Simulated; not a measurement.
# C3H6FNO: a spread of methods and bases

Aim: run C3H6FNO under a spread of inputs, and see what each costs and gives.

Program: an electronic-structure code, Gaussian basis. Level of theory: the settings change from run to run. These are calculated values, not measurements.

## Step 1: The geometry

The structure was relaxed beforehand with PBE0-D4 in a triple-zeta def2 set.

SMILES `C[C@@H]1O[C@]1(N)F`, 12 atoms, charge 0, spin multiplicity 1.

Atoms are counted from 1 here; the program's logs count them from 0.

Bond lengths: C1–C2 1.492 Å, C1–H7 1.093 Å, C1–H8 1.093 Å, C1–H9 1.089 Å, C2–O3 1.459 Å, C2–C4 1.463 Å, C2–H10 1.090 Å, O3–C4 1.369 Å, C4–N5 1.404 Å, C4–F6 1.357 Å, N5–H11 1.011 Å, N5–H12 1.009 Å. Angles: C2–C1–H7 110.5°, C2–C1–H8 109.8°, C2–C1–H9 110.9°, H7–C1–H8 108.0°, H7–C1–H9 108.8°, H8–C1–H9 108.7°, C1–C2–O3 116.7°, C1–C2–C4 123.6°, C1–C2–H10 116.1°, O3–C2–C4 55.9°, O3–C2–H10 112.3°, C4–C2–H10 117.0°, C2–O3–C4 62.2°, C2–C4–O3 61.9°, C2–C4–N5 129.0°, C2–C4–F6 116.7°, O3–C4–N5 116.4°, O3–C4–F6 115.6° and more.

## Step 2: SVWN5/6-31G

Options: charge +1, multiplicity 2, atoms shaken by 0.15 Å, a point charge of -1.00 e beside it, relativity set to none, high accuracy.

File in.yaml:

```yaml
crystal:
  periodic: [false, false, false]
  atoms:
    - {symbol: C, position_ang: [-0.043273, -0.161825, 1.576631]}
    - {symbol: C, position_ang: [0.028784, -0.527292, 0.382022]}
    - {symbol: O, position_ang: [1.426057, 0.763549, -0.269277]}
    - {symbol: C, position_ang: [0.102666, 0.704978, -0.800555]}
    - {symbol: N, position_ang: [-0.443449, 0.316245, -1.948331]}
    - {symbol: F, position_ang: [-0.705919, 1.628516, -0.010517]}
    - {symbol: H, position_ang: [0.936221, -0.632538, 2.344186]}
    - {symbol: H, position_ang: [-0.753636, -0.837273, 1.690038]}
    - {symbol: H, position_ang: [-0.232552, 0.643383, 2.137902]}
    - {symbol: H, position_ang: [0.657140, -1.383253, 0.048608]}
    - {symbol: H, position_ang: [-1.304309, 0.113010, -2.120602]}
    - {symbol: H, position_ang: [0.324356, -0.305315, -2.239049]}
basis:
  gaussian: {orbitals: 6-31G, point_charges: [{charge: -1.00, position_ang: [4.400, -0.519, 0.530]}]}
total_charge: 1
magnetization: {spin_polarized: true, initial_magnetization: 1}
hamiltonian: {xc: {name: SVWN5}, pseudopotentials: {relativity: none}}
accuracy: high
```

Launch:

```console
dft run in.yaml --threads 4 --pin off --events-out ev --progress --plain --max-ram 10444MiB
```

Log:

```text
Functional definition: SVWN5
  name "SVWN5"
  cite "Dirac, Proc. Camb. Phil. Soc. 26, 376 (1930) doi:10.1017/S0305004100016108"
  cite "Slater, Phys. Rev. 81, 385 (1951) doi:10.1103/PhysRev.81.385"
  cite "Vosko, Wilk & Nusair, Can. J. Phys. 58, 1200 (1980) doi:10.1139/p80-159"
  exchange = slater_x
  correlation = vwn5_c
1743 factors; integrals over basis functions are off by at most 3.4e-9 eV
mean field evaluation 1: about -9356.8247 eV, gradient 6.4e1 eV
mean field evaluation 2: about -9322.0420 eV, gradient 1.0e2 eV
mean field evaluation 4: about -9365.8797 eV, gradient 4.2e1 eV
mean field evaluation 8: about -9374.1658 eV, gradient 3.2e-1 eV
mean field evaluation 16: about -9374.1435 eV, gradient 1.1e-2 eV
mean field evaluation 32: about -9371.4392 eV, gradient 1.2e1 eV
mean field -9374.14352738 eV, -344.4934206083 hartree, gradient 5.6e-8 eV, S^2 0.753326; 2 other end points of the search recorded, 0 dependent functions left out
reference -9374.14352954 eV, -344.4934206879 hartree; 24, 23 occupied and 42, 43 virtual orbitals, 1743 factors
Total energy: -9374.14352954 eV, -344.4934206879 hartree
```

Run time: 1.6 s. Hardware: 4 threads of Arm Neoverse V2, shared host.

⟨S²⟩ 0.753.

## Step 3: B3LYP/def2-SVP

Options: charge -1, multiplicity 2, finite nuclei, D3(BJ) dispersion.

File in.yaml:

```yaml
crystal:
  periodic: [false, false, false]
  atoms:
    - {symbol: C, position_ang: [0.038658, -0.412027, 1.710406]}
    - {symbol: C, position_ang: [0.355357, -0.436243, 0.252602]}
    - {symbol: O, position_ang: [1.223983, 0.624663, -0.246848]}
    - {symbol: C, position_ang: [-0.072039, 0.600689, -0.686332]}
    - {symbol: N, position_ang: [-0.258719, 0.513827, -2.075252]}
    - {symbol: F, position_ang: [-0.877543, 1.575511, -0.192820]}
    - {symbol: H, position_ang: [0.907903, -0.721417, 2.295942]}
    - {symbol: H, position_ang: [-0.776899, -1.107619, 1.924541]}
    - {symbol: H, position_ang: [-0.261369, 0.586209, 2.026611]}
    - {symbol: H, position_ang: [0.608725, -1.409491, -0.167648]}
    - {symbol: H, position_ang: [-1.207419, 0.262705, -2.316569]}
    - {symbol: H, position_ang: [0.396463, -0.132008, -2.490732]}
basis:
  gaussian: {orbitals: def2-SVP, nuclear_model: gaussian}
total_charge: -1
magnetization: {spin_polarized: true, initial_magnetization: 1}
hamiltonian: {xc: {name: B3LYP}, dispersion: d3bj}
```

The command is unchanged.

Log, shortened:

```text
Functional definition: B3LYP
  name "B3LYP"
  cite "Stephens, Devlin, Chabalowski & Frisch, J. Phys. Chem. 98, 11623 (1994) doi:10.1021/j100096a001"
  cite "Becke, Phys. Rev. A 38, 3098 (1988) doi:10.1103/PhysRevA.38.3098"
  cite "Lee, Yang & Parr, Phys. Rev. B 37, 785 (1988) doi:10.1103/PhysRevB.37.785"
  cite "Vosko, Wilk & Nusair, Can. J. Phys. 58, 1200 (1980) doi:10.1139/p80-159"
[...]
1149 factors; integrals over basis functions are off by at most 1.3e-3 eV
[...]
a density is far from that of the atoms, so the factors are made again for it
1197 factors; integrals over basis functions are off by at most 1.3e-3 eV
mean field -9451.54186789 eV, -347.3377571599 hartree, gradient 3.6e-5 eV, S^2 0.750567; 0 other end points of the search recorded, 0 dependent functions left out
reference -9451.54209784 eV, -347.3377656103 hartree; 25, 24 occupied and 89, 90 virtual orbitals, 1197 factors
Total energy: -9451.89844895 eV, -347.3508612722 hartree
```

Run time: 7 s. Hardware: 4 threads of Arm Neoverse V2, shared host; peak memory 0.33 GiB.

⟨S²⟩ 0.751.

## Step 4: B2GP-PLYP/cc-pVDZ

Set apart from the defaults: charge +1, multiplicity 2, high accuracy.

Changes to in.yaml since step 3:

```diff
@@ -16,5 +16,7 @@
 basis:
-  gaussian: {orbitals: def2-SVP, nuclear_model: gaussian}
-total_charge: -1
+  gaussian: {orbitals: cc-pVDZ}
+total_charge: 1
 magnetization: {spin_polarized: true, initial_magnetization: 1}
-hamiltonian: {xc: {name: B3LYP}, dispersion: d3bj}
+hamiltonian: {xc: {name: B2GP-PLYP}}
+accuracy: high
+output: {forces: true}
```

The command is unchanged.

Log, shortened:

```text
Functional definition: B2GP-PLYP
  name "B2GP-PLYP"
  cite "Karton, Tarnopolsky, Lamère, Schatz & Martin, J. Phys. Chem. A 112, 12868 (2008) doi:10.1021/jp801805p"
  cite "Becke, Phys. Rev. A 38, 3098 (1988) doi:10.1103/PhysRevA.38.3098"
  cite "Lee, Yang & Parr, Phys. Rev. B 37, 785 (1988) doi:10.1103/PhysRevB.37.785"
[...]
2763 factors; integrals over basis functions are off by at most 3.4e-9 eV
[...]
mean field -9431.00255827 eV, -346.5829514533 hartree, gradient 4.6e-8 eV, S^2 0.767640; 0 other end points of the search recorded, 0 dependent functions left out
6 core orbitals not correlated: weight in the atoms' cores, before any rotation towards them, 1.000 or more for the frozen orbitals, at most 0.000 for the correlated occupied ones
reference -9431.00257602 eV, -346.5829521055 hartree; 18, 17 occupied and 90, 91 virtual orbitals, 2763 factors
[...]
Atom 2 at     1.223983     0.624663    -0.246848 Å, force    -0.744661    -0.633093     0.275289 eV/Å
Atom 3 at    -0.072039     0.600689    -0.686332 Å, force    -0.998806     5.434651    -2.832966 eV/Å
Atom 4 at    -0.258719     0.513827    -2.075252 Å, force    -0.091456    -1.775418     2.366793 eV/Å
Atom 5 at    -0.877543     1.575511    -0.192820 Å, force     0.344270    -1.057560    -0.118054 eV/Å
Atom 6 at     0.907903    -0.721417     2.295942 Å, force     0.441488    -0.159888    -0.135228 eV/Å
Atom 7 at    -0.776899    -1.107619     1.924541 Å, force    -0.109069    -0.201239     0.050604 eV/Å
Atom 8 at    -0.261369     0.586209     2.026611 Å, force     0.004725     0.228112     0.129402 eV/Å
Atom 9 at     0.608725    -1.409491    -0.167648 Å, force    -0.146984    -0.147430    -0.288460 eV/Å
Atom 10 at    -1.207419     0.262705    -2.316569 Å, force    -0.854693     0.565216    -0.625466 eV/Å
Atom 11 at     0.396463    -0.132008    -2.490732 Å, force     0.686859    -0.125417    -0.691459 eV/Å
Dipole moment:    -0.202270    -0.813394    -0.586842 e Å
```

It took 29 s on 4 threads of Arm Neoverse V2, shared host; peak memory 0.98 GiB.

Largest force 6.210 eV/Å, ⟨S²⟩ 0.768.

## Step 5: BHLYP/def2-SVPD

Options: a grid of angular degree 23, D3(BJ) with three-body dispersion, high accuracy.

Changes to in.yaml since step 4:

```diff
@@ -16,7 +16,4 @@
 basis:
-  gaussian: {orbitals: cc-pVDZ}
-total_charge: 1
-magnetization: {spin_polarized: true, initial_magnetization: 1}
-hamiltonian: {xc: {name: B2GP-PLYP}}
+  gaussian: {orbitals: def2-SVPD, final_grid: {core_spheres: 8, valence_spheres: 7, degree: 23}}
+hamiltonian: {xc: {name: BHLYP}, dispersion: d3bjatm}
 accuracy: high
-output: {forces: true}
```

Same command.

Log:

```text
Functional definition: BHLYP
  name "BHLYP"
  cite "Becke, J. Chem. Phys. 98, 1372 (1993) doi:10.1063/1.464304"
  cite "Becke, Phys. Rev. A 38, 3098 (1988) doi:10.1103/PhysRevA.38.3098"
  cite "Lee, Yang & Parr, Phys. Rev. B 37, 785 (1988) doi:10.1103/PhysRevB.37.785"
  parameter a = 0.5
  exchange = (1 - a)*b88_x + a*exact_x
  correlation = lyp_c
3572 factors; integrals over basis functions are off by at most 3.3e-9 eV
mean field evaluation 1: about -9444.2250 eV, gradient 5.4e1 eV
mean field evaluation 2: about -9445.0935 eV, gradient 5.1e1 eV
mean field evaluation 4: about -9449.8352 eV, gradient 2.5e0 eV
mean field evaluation 8: about -9450.3680 eV, gradient 4.7e-1 eV
mean field evaluation 16: about -9450.3683 eV, gradient 2.4e-4 eV
mean field -9450.36828444 eV, -347.2946287636 hartree, gradient 5.8e-8 eV, S^2 0.000000; 0 other end points of the search recorded, 0 dependent functions left out
reference -9450.36831553 eV, -347.2946299059 hartree; 24, 24 occupied and 150, 150 virtual orbitals, 3572 factors
Total energy: -9450.63573097 eV, -347.3044572423 hartree
```

It took 5.5 s on 4 threads of Arm Neoverse V2, shared host; peak memory 0.94 GiB.

## Step 6: revPBE/x2c-TZVPPall

This run has a point charge of 0.50 e beside it.

Changes to in.yaml since step 5:

```diff
@@ -16,4 +16,4 @@
 basis:
-  gaussian: {orbitals: def2-SVPD, final_grid: {core_spheres: 8, valence_spheres: 7, degree: 23}}
-hamiltonian: {xc: {name: BHLYP}, dispersion: d3bjatm}
-accuracy: high
+  gaussian: {orbitals: x2c-TZVPPall, point_charges: [{charge: 0.50, position_ang: [4.992, -0.518, 0.004]}]}
+hamiltonian: {xc: {name: revPBE}}
+output: {forces: true}
```

Same command.

Log, shortened:

```text
Functional definition: revPBE
  name "revPBE"
  cite "Zhang & Yang, Phys. Rev. Lett. 80, 890 (1998) doi:10.1103/PhysRevLett.80.890"
  cite "Perdew, Burke & Ernzerhof, Phys. Rev. Lett. 77, 3865 (1996) doi:10.1103/PhysRevLett.77.3865"
[...]
1356 factors; their error is unknown
[...]
mean field -9468.92579285 eV, -347.9766046188 hartree, gradient 1.9e-5 eV, S^2 0.000000; 0 other end points of the search recorded, 0 dependent functions left out
[...]
reference -9468.92584065 eV, -347.9766063754 hartree; 24, 24 occupied and 246, 246 virtual orbitals, 1356 factors
Total energy: -9468.92584065 eV, -347.9766063754 hartree
Relativity: scalar
Atom 0 at     0.038658    -0.412027     1.710406 Å, force    -0.035116    -0.026795     0.174481 eV/Å
Atom 1 at     0.355357    -0.436243     0.252602 Å, force    -0.293986    -0.675241     0.367431 eV/Å
Atom 2 at     1.223983     0.624663    -0.246848 Å, force     1.632750     0.542077     0.033825 eV/Å
Atom 3 at    -0.072039     0.600689    -0.686332 Å, force    -0.555203    -0.201663    -0.447526 eV/Å
Atom 4 at    -0.258719     0.513827    -2.075252 Å, force     0.087657     0.300043    -0.415714 eV/Å
Atom 5 at    -0.877543     1.575511    -0.192820 Å, force    -0.589462     0.702912     0.343111 eV/Å
Atom 6 at     0.907903    -0.721417     2.295942 Å, force     0.181239    -0.090829     0.202587 eV/Å
Atom 7 at    -0.776899    -1.107619     1.924541 Å, force    -0.167064    -0.153079     0.078446 eV/Å
Atom 8 at    -0.261369     0.586209     2.026611 Å, force    -0.070069     0.188393     0.107997 eV/Å
Atom 9 at     0.608725    -1.409491    -0.167648 Å, force     0.034329    -0.285838    -0.102577 eV/Å
Atom 10 at    -1.207419     0.262705    -2.316569 Å, force    -0.333620    -0.094955    -0.133952 eV/Å
Atom 11 at     0.396463    -0.132008    -2.490732 Å, force     0.156451    -0.256739    -0.202951 eV/Å
Dipole moment:    -0.316365    -0.607468    -0.064923 e Å
```

Wall time 2.9 s (4 threads of Arm Neoverse V2, shared host); peak memory 0.34 GiB.

Largest force 1.721 eV/Å, dipole 3.30 D.

(Continued in part 2 of 2.)
